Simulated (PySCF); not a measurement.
**SiF2 (SMILES F[Si]F): PBE0/STO-6G**

What is the energy change on altering one bond length of SiF2 at PBE0/STO-6G? Input form: a Python script.

The calculation is run with PySCF 2.14.0.

8 further runs of the same task are left out: 8 set aside as unsound or not needed.

**1. Starting point**

SiF2: 3 atoms, total charge 0, spin state singlet. As SMILES, `F[Si]F`. The shape is that of a PBE0-D4/def2-TZVP optimisation.

Bond lengths: F1–Si2 1.602 Å, Si2–F3 1.602 Å. Angles: F1–Si2–F3 100.6°.

**2. A single-point energy at PBE0/STO-6G**

Input file input.py:

```python
from pyscf import gto, dft

molecule = gto.Mole()
molecule.atom = [
    ('F', (0.166300, 1.246800, 0.229400)),
    ('Si', (-0.594900, -0.046400, -0.330100)),
    ('F', (0.428600, -1.200400, 0.100700)),
]
molecule.verbose = 4
molecule.basis = 'sto-6g'
molecule.max_memory = 1860
molecule.spin = 0
molecule.build()

mf = dft.RKS(molecule)
mf.xc = 'pbe0'
mf.grids.level = 5
mf.conv_tol = 1e-10
mf.kernel()
if not mf.converged:
    mf = mf.newton().run(mf.mo_coeff, mf.mo_occ)

e_tot = mf.e_tot
print('Final energy', e_tot)
```

The run is started by

```sh
$ OMP_NUM_THREADS=1 python input.py
```

The program printed:

```text
PySCF version 2.14.0

[INPUT] num. atoms = 3
[INPUT] num. electrons = 32
[INPUT] charge = 0
[INPUT] spin (= nelec alpha-beta = 2S) = 0
[INPUT] symmetry False subgroup None
[INPUT] Mole.unit = angstrom
[INPUT] Symbol           X                Y                Z      unit          X                Y                Z       unit  Magmom
[INPUT]  1 F      0.166300000000   1.246800000000   0.229400000000 AA    0.314261454515   2.356110532108   0.433503172975 Bohr   0.0
[INPUT]  2 Si    -0.594900000000  -0.046400000000  -0.330100000000 AA   -1.124198071504  -0.087683292180  -0.623798593719 Bohr   0.0
[INPUT]  3 F      0.428600000000  -1.200400000000   0.100700000000 AA    0.809936616989  -2.268427239928   0.190295420744 Bohr   0.0

nuclear repulsion = 100.658413652761
number of shells = 11
number of NR pGTOs = 114
number of NR cGTOs = 19
basis = sto-6g
ecp = {}

******** <class 'pyscf.dft.rks.RKS'> ********
method = RKS
initial guess = minao
damping factor = 0
level_shift factor = 0
DIIS = <class 'pyscf.scf.diis.CDIIS'>
diis_start_cycle = 1
diis_space = 8
diis_damp = 0
SCF conv_tol = 1e-10
SCF conv_tol_grad = None
SCF max_cycles = 50
direct_scf = True
direct_scf_tol = 1e-13
XC library pyscf.dft.libxc version 7.0.0
    S. Lehtola, C. Steigemann, M. J.T. Oliveira, and M. A.L. Marques.,  SoftwareX 7, 1–5 (2018)
XC functionals = pbe0
radial grids:
    Treutler-Ahlrichs [JCP 102, 346 (1995); DOI:10.1063/1.469408] (M4) radial grids

becke partition: Becke, JCP 88, 2547 (1988); DOI:10.1063/1.454033
pruning grids: <function nwchem_prune>
grids dens level: 5
symmetrized grids: False
atomic radii adjust function: <function treutler_atomic_radii_adjust>
small_rho_cutoff = 0
Set gradient conv threshold to 1e-05
Initial guess from minao.
tot grids = 131312
init E= -486.825300038528
  HOMO = -0.271714592887052  LUMO = -0.0320338348242721  gap/eV = 6.52205
cycle= 1 E= -486.6625641581  delta_E= 0.163  |g|= 0.517  |ddm|= 2.11
  HOMO = -0.0361476353684854  LUMO = 0.107717765861743  gap/eV = 3.91478
cycle= 2 E= -486.489706617871  delta_E= 0.173  |g|= 0.93  |ddm|= 2.13
  HOMO = -0.123561941114352  LUMO = 0.104068548926009  gap/eV = 6.19414
cycle= 3 E= -486.801729750374  delta_E= -0.312  |g|= 0.0285  |ddm|=  1.2
  HOMO = -0.126873309596527  LUMO = 0.107123150703392  gap/eV = 6.36737
cycle= 4 E= -486.80204996335  delta_E= -0.00032  |g|= 0.00123  |ddm|= 0.0401
  HOMO = -0.126903820507417  LUMO = 0.107224474800081  gap/eV = 6.37096
cycle= 5 E= -486.802050693368  delta_E= -7.3e-07  |g|= 0.000161  |ddm|= 0.00239
  HOMO = -0.12688955105242  LUMO = 0.107216762858651  gap/eV = 6.37036
cycle= 6 E= -486.802050702344  delta_E= -8.98e-09  |g|= 6.67e-05  |ddm|= 0.000278
  HOMO = -0.126888551163766  LUMO = 0.107215757439086  gap/eV = 6.37030
cycle= 7 E= -486.802050704015  delta_E= -1.67e-09  |g|= 1.54e-05  |ddm|= 0.000102
  HOMO = -0.126887810090462  LUMO = 0.107214602906928  gap/eV = 6.37025
cycle= 8 E= -486.802050704107  delta_E= -9.19e-11  |g|= 8.98e-07  |ddm|= 2.22e-05
  HOMO = -0.126887722723694  LUMO = 0.107214532250744  gap/eV = 6.37025
Extra cycle  E= -486.802050704107  delta_E= -2.27e-13  |g|= 1.03e-06  |ddm|= 2.86e-06
converged SCF energy = -486.802050704107
Final energy -486.8020507041069
```

Wall time 1.9 s (1 thread of Intel Xeon 6975P-C (Granite Rapids), shared host); peak memory 0.19 GiB.

**3. The distorted shape at the same level**

Input file job.py:

```python
from pyscf import gto, dft

mol = gto.Mole()
mol.atom = '''
F       -0.038387       1.477585       0.143246
Si      -0.799587       0.184385      -0.416254
F        0.428600      -1.200400       0.100700
'''
mol.max_memory = 1860
mol.basis = 'sto-6g'
mol.verbose = 3
mol.build()

myscf = dft.RKS(mol)
myscf.xc = 'pbe0'
myscf.grids.level = 5
myscf.conv_tol = 1e-10
myscf.kernel()
if not myscf.converged:
    myscf = myscf.newton().run(myscf.mo_coeff, myscf.mo_occ)

e_final = myscf.e_tot
print('E(%s) = %.9f' % ('PBE0', e_final))
```

The run is started by

```sh
$ OMP_NUM_THREADS=1 python job.py
```

The program printed:

```text
converged SCF energy = -486.765886936314
E(PBE0) = -486.765886936
```

Wall time 2.1 s (1 thread of Intel Xeon 6975P-C (Granite Rapids), shared host); peak memory 0.19 GiB.

**4. Summary of results**

At PBE0/STO-6G:

| quantity | value |
| --- | --- |
| first shape: total energy | -486.80205 Eh |
| first shape: dipole moment | 0.30 D |
| first shape: HOMO energy | -3.45 eV |
| first shape: LUMO energy | 2.92 eV |
| first shape: HOMO–LUMO gap | 6.37 eV |
| distorted shape: total energy | -486.76589 Eh |
| distorted shape: dipole moment | 1.22 D |
| distorted shape: HOMO energy | -3.43 eV |
| distorted shape: LUMO energy | 2.12 eV |
| distorted shape: HOMO–LUMO gap | 5.55 eV |
| energy change with the Si2–F3 bond stretched from 1.602 to 1.922 Å | 0.984 eV |

What this shows: With the Si2–F3 bond stretched from 1.602 to 1.922 Å the energy rises by 0.98 eV (22.7 kcal/mol). The first shape isn't relaxed at this level, so the change isn't measured from a minimum. The minimal basis adds a large error of its own. Mulliken charges (first shape) run from -0.26 on F1 to +0.52 on Si2. Mulliken charges (distorted shape) run from -0.25 on F3 to +0.48 on Si2; they depend strongly on the basis.
